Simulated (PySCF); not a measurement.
PySCF input (PW6B95/def2-TZVPD):

```python
from pyscf import gto, scf, dft

mol = gto.M(
    atom='''
    C     0.00459725   -0.00249754    0.33487939
    C     0.02158522   -0.01172655    1.57233990
    C    -0.01550427    0.00842296   -1.12938267
    H    -0.01786863    1.02668686   -1.54815061
    H     0.85593006   -0.49887077   -1.57152384
    H    -0.90213069   -0.49300933   -1.54734531
    ''',
    basis='def2-tzvpd',
    charge=-1,
    spin=0,
    verbose=4,
)

mf = dft.RKS(mol, xc='pw6b95').density_fit(auxbasis='def2-universal-jkfit')
mf.grids.level = 3
mf.conv_tol = 1e-9
mf.max_cycle = 100
mf.max_memory = 1500
mf.kernel()
if not mf.converged:
    mf = mf.newton()
    mf.kernel(mf.make_rdm1())
mf.analyze()
```

Output:

```
PySCF version 2.14.0

[INPUT] verbose = 4
[INPUT] num. atoms = 6
[INPUT] num. electrons = 22
[INPUT] charge = -1
[INPUT] spin (= nelec alpha-beta = 2S) = 0
[INPUT] symmetry False subgroup None
[INPUT] Mole.unit = angstrom
[INPUT] Symbol           X                Y                Z      unit          X                Y                Z       unit  Magmom
[INPUT]  1 C      0.004597250000  -0.002497540000   0.334879390000 AA    0.008687543426  -0.004719666585   0.632830331861 Bohr   0.0
[INPUT]  2 C      0.021585220000  -0.011726550000   1.572339900000 AA    0.040790154138  -0.022159967886   2.971291785726 Bohr   0.0
[INPUT]  3 C     -0.015504270000   0.008422960000  -1.129382670000 AA   -0.029298824061   0.015917087558  -2.134223936130 Bohr   0.0
[INPUT]  4 H     -0.017868630000   1.026686860000  -1.548150610000 AA   -0.033766816921   1.940156981090  -2.925580652478 Bohr   0.0
[INPUT]  5 H      0.855930060000  -0.498870770000  -1.571523840000 AA    1.617473395183  -0.942729126851  -2.969749655825 Bohr   0.0
[INPUT]  6 H     -0.902130690000  -0.493009330000  -1.547345310000 AA   -1.704779932665  -0.931652610555  -2.924058856030 Bohr   0.0

nuclear repulsion = 52.3406062783119
number of shells = 54
number of NR pGTOs = 189
number of NR cGTOs = 138
basis = def2-tzvpd
ecp = {}

******** <class 'pyscf.df.df_jk.DFRKS'> ********
method = DFRKS
initial guess = minao
damping factor = 0
level_shift factor = 0
DIIS = <class 'pyscf.scf.diis.CDIIS'>
diis_start_cycle = 1
diis_space = 8
diis_damp = 0
SCF conv_tol = 1e-09
SCF conv_tol_grad = None
SCF max_cycles = 100
direct_scf = False
XC library pyscf.dft.libxc version 7.1.2
    S. Lehtola, C. Steigemann, M. J. T. Oliveira, and M. A. L. Marques,  SoftwareX 7, 1–5 (2018)
XC functionals = pw6b95
    Y. Zhao and D. G. Truhlar,  J. Phys. Chem. A 109, 5656 (2005)
radial grids:
    Treutler-Ahlrichs [JCP 102, 346 (1995); DOI:10.1063/1.469408] (M4) radial grids

becke partition: Becke, JCP 88, 2547 (1988); DOI:10.1063/1.454033
pruning grids: <function nwchem_prune>
grids dens level: 3
symmetrized grids: False
atomic radii adjust function: <function treutler_atomic_radii_adjust>
small_rho_cutoff = 0
Set gradient conv threshold to 3.16228e-05
Initial guess from minao.
tot grids = 71784
******** <class 'pyscf.df.df.DF'> ********
auxbasis = def2-universal-jkfit
init E= -116.327971598944
  HOMO = -0.305662532331477  LUMO = -0.0128323818026178  gap/eV = 7.96831
cycle= 1 E= -116.109416135614  delta_E= 0.219  |g|= 0.565  |ddm|=  2.4
  HOMO = 0.130817286991658  LUMO = 0.139803561259635  gap/eV = 0.24453
cycle= 2 E= -115.197912964  delta_E= 0.912  |g|=  1.5  |ddm|=  771
[...]
cycle= 11 E= -116.225001042832  delta_E= -1.2e-11  |g|= 4.18e-07  |ddm|= 0.000424
  HOMO = -0.0254256641962784  LUMO = 0.139616307646396  gap/eV = 4.49102
Extra cycle  E= -116.225001042831  delta_E= 7.96e-13  |g|= 1.42e-07  |ddm|= 2.49e-05
converged SCF energy = -116.225001042831
**** SCF Summaries ****
Total Energy =                        -116.225001042831110
Nuclear Repulsion Energy =              52.340606278311874
One-electron Energy =                 -263.449971293324609
Two-electron Energy =                   94.884363972181632
Two-electron Coulomb Energy =          112.553369987282025
DFT Exchange-Correlation Energy =      -17.669006015100400
HOMO-LUMO gap [eV] =                     4.491020805312973
**** MO energy ****
MO #1   energy= -10.1308994229107  occ= 2
MO #2   energy= -10.0217809445864  occ= 2
MO #3   energy= -10.0121930515715  occ= 2
MO #4   energy= -0.586658643097923 occ= 2
MO #5   energy= -0.466758172463202 occ= 2
MO #6   energy= -0.280138762531104 occ= 2
MO #7   energy= -0.257882563880176 occ= 2
MO #8   energy= -0.257882309571092 occ= 2
MO #9   energy= -0.0297995514094908 occ= 2
MO #10  energy= -0.025425759517657 occ= 2
MO #11  energy= -0.0254256641962784 occ= 2
MO #12  energy= 0.139616307646396  occ= 0
MO #13  energy= 0.195336200845309  occ= 0
MO #14  energy= 0.215007919247599  occ= 0
MO #15  energy= 0.21500841545324   occ= 0
MO #16  energy= 0.236269078377891  occ= 0
MO #17  energy= 0.268431055363899  occ= 0
MO #18  energy= 0.268436139261243  occ= 0
MO #19  energy= 0.29119124764002   occ= 0
MO #20  energy= 0.291192097164002  occ= 0
MO #21  energy= 0.29830494923662   occ= 0
MO #22  energy= 0.331217337986844  occ= 0
MO #23  energy= 0.331217686922096  occ= 0
MO #24  energy= 0.359214193325734  occ= 0
MO #25  energy= 0.390611038571517  occ= 0
MO #26  energy= 0.395424492279287  occ= 0
MO #27  energy= 0.395429729620456  occ= 0
MO #28  energy= 0.409643603001482  occ= 0
MO #29  energy= 0.409647598562794  occ= 0
MO #30  energy= 0.414327950270033  occ= 0
MO #31  energy= 0.436428961513705  occ= 0
MO #32  energy= 0.438374989916562  occ= 0
MO #33  energy= 0.456273758057988  occ= 0
MO #34  energy= 0.456276033062164  occ= 0
MO #35  energy= 0.476633815832093  occ= 0
MO #36  energy= 0.49329931646698   occ= 0
MO #37  energy= 0.493300044500634  occ= 0
MO #38  energy= 0.533647192211684  occ= 0
MO #39  energy= 0.533658960919686  occ= 0
MO #40  energy= 0.550139834201437  occ= 0
MO #41  energy= 0.585800090701282  occ= 0
MO #42  energy= 0.585801661539732  occ= 0
MO #43  energy= 0.60606654536913   occ= 0
MO #44  energy= 0.63765165067023   occ= 0
MO #45  energy= 0.637661224223929  occ= 0
MO #46  energy= 0.655510816680671  occ= 0
MO #47  energy= 0.676833066420901  occ= 0
MO #48  energy= 0.676835921332064  occ= 0
MO #49  energy= 0.772514655652831  occ= 0
MO #50  energy= 0.806127304930555  occ= 0
MO #51  energy= 0.806147159051522  occ= 0
MO #52  energy= 0.809346344107758  occ= 0
MO #53  energy= 0.828039335163272  occ= 0
MO #54  energy= 0.828043202598144  occ= 0
MO #55  energy= 0.854248964936083  occ= 0
MO #56  energy= 0.854251987155804  occ= 0
MO #57  energy= 0.86525353441945   occ= 0
MO #58  energy= 0.972273085282458  occ= 0
MO #59  energy= 0.98878350134119   occ= 0
MO #60  energy= 1.04077322551649   occ= 0
MO #61  energy= 1.04077455195729   occ= 0
MO #62  energy= 1.11520171646061   occ= 0
MO #63  energy= 1.11520304095112   occ= 0
MO #64  energy= 1.12602262364248   occ= 0
MO #65  energy= 1.21263471088208   occ= 0
MO #66  energy= 1.2126377987041    occ= 0
MO #67  energy= 1.34386327885324   occ= 0
MO #68  energy= 1.3438640304484    occ= 0
MO #69  energy= 1.40848372840433   occ= 0
MO #70  energy= 1.4305894974086    occ= 0
MO #71  energy= 1.43058983141773   occ= 0
MO #72  energy= 1.56936446773673   occ= 0
MO #73  energy= 1.71657052491634   occ= 0
MO #74  energy= 1.71657283491931   occ= 0
MO #75  energy= 1.71661050551132   occ= 0
MO #76  energy= 1.78944128949032   occ= 0
MO #77  energy= 1.87788252201998   occ= 0
MO #78  energy= 1.87788322737042   occ= 0
MO #79  energy= 1.8979925363424    occ= 0
MO #80  energy= 1.94156039709954   occ= 0
MO #81  energy= 1.9415623888966    occ= 0
MO #82  energy= 1.95547485880937   occ= 0
MO #83  energy= 2.10254025912459   occ= 0
MO #84  energy= 2.12582737174438   occ= 0
MO #85  energy= 2.12582906387277   occ= 0
MO #86  energy= 2.21820543756579   occ= 0
MO #87  energy= 2.28044480104412   occ= 0
MO #88  energy= 2.28044541099825   occ= 0
MO #89  energy= 2.37192807183324   occ= 0
MO #90  energy= 2.50983304859898   occ= 0
MO #91  energy= 2.55226829474497   occ= 0
MO #92  energy= 2.55227129084086   occ= 0
MO #93  energy= 2.69340449038609   occ= 0
MO #94  energy= 2.69341302747898   occ= 0
MO #95  energy= 2.78364782567056   occ= 0
MO #96  energy= 2.79283560348055   occ= 0
MO #97  energy= 2.79675560007419   occ= 0
MO #98  energy= 2.79675640913545   occ= 0
MO #99  energy= 2.79882299141634   occ= 0
MO #100 energy= 2.92814074405102   occ= 0
MO #101 energy= 2.9281411923454    occ= 0
MO #102 energy= 3.082418406204     occ= 0
MO #103 energy= 3.14641403724646   occ= 0
MO #104 energy= 3.15999616275297   occ= 0
MO #105 energy= 3.18099450295367   occ= 0
MO #106 energy= 3.18099732860837   occ= 0
MO #107 energy= 3.27005700127989   occ= 0
```
